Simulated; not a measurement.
**Where PBE misses the phonon frequency: 15 values for a set of cubic carbides**

PBE was set against 15 reference values (rock-salt NbC (L LA), rock-salt NbC (L LO), rock-salt NbC (L TA), rock-salt NbC (X LA), rock-salt NbC (X LO), rock-salt NbC (X TA), rock-salt NbC (X TO), 3C-SiC (L LA), 3C-SiC (L LO), 3C-SiC (L TA), 3C-SiC (L TO), 3C-SiC (X LA), 3C-SiC (X LO), 3C-SiC (X TA), 3C-SiC (X TO)), measured values at room or unstated temperature, uncorrected unless marked, so that the deviations hold thermal and zero-point effects besides the level's error. Its mean deviation is -5.4 % and its mean absolute deviation 5.4 % (median 3.0 %); 12 of 15 lie within 5 %, and the value is below the reference in 14 of 15 cases.

All rows, largest deviation first (by %; values in cm⁻¹; a dash: no usable value at that level):

| solid | reference | PBE | PBE deviation (%) | HSE06 | PBE0 | r²SCAN |
|---|---|---|---|---|---|---|
| rock-salt NbC (L TA) | 133 | 105 | -21 | – | – | – |
| rock-salt NbC (L LA) | 200 | 160 | -19.8 | – | – | – |
| rock-salt NbC (X TO) | 574 | 538 | -6.2 | – | – | – |
| rock-salt NbC (X TA) | 212 | 201 | -4.9 | – | – | – |
| rock-salt NbC (X LA) | 244 | 233 | -4.3 | – | – | – |
| 3C-SiC (X TA) | 373 | 360 | -3.4 | 377 | 378 | 378 |
| rock-salt NbC (X LO) | 594 | 576 | -3.0 | – | – | – |
| 3C-SiC (X LO) | 829 | 804 | -3.0 | 847 | 849 | 834 |
| 3C-SiC (L LO) | 838 | 813 | -2.9 | 856 | 858 | 844 |
| 3C-SiC (X LA) | 640 | 622 | -2.8 | 648 | 649 | 644 |
| 3C-SiC (L TA) | 266 | 259 | -2.8 | 270 | 270 | 272 |
| 3C-SiC (X TO) | 761 | 741 | -2.6 | 777 | 779 | 764 |
| 3C-SiC (L TO) | 766 | 748 | -2.4 | 783 | 784 | 770 |
| 3C-SiC (L LA) | 610 | 601 | -1.5 | 626 | 626 | 622 |
| rock-salt NbC (L LO) | 640 | 643 | +0.3 | – | – | – |

Differences are worked out from unrounded values.

Programs: an electronic-structure code.

The program's runs of these crystals have no spin polarisation.

Each level is taken at its own relaxed cell. The program's density-functional and Hartree–Fock values are scalar-relativistic unless marked +SOC, with PAW data made under PBE.

Of the class's solids with a reference value and a result at some level, none was set aside. Solids without a released value at any level aren't counted. Layered and molecular crystals are counted apart.

References as tabulated in Wang et al. (1996), arXiv:mtrl-th/9510002; Savrasov (1996), arXiv:cond-mat/9604125.
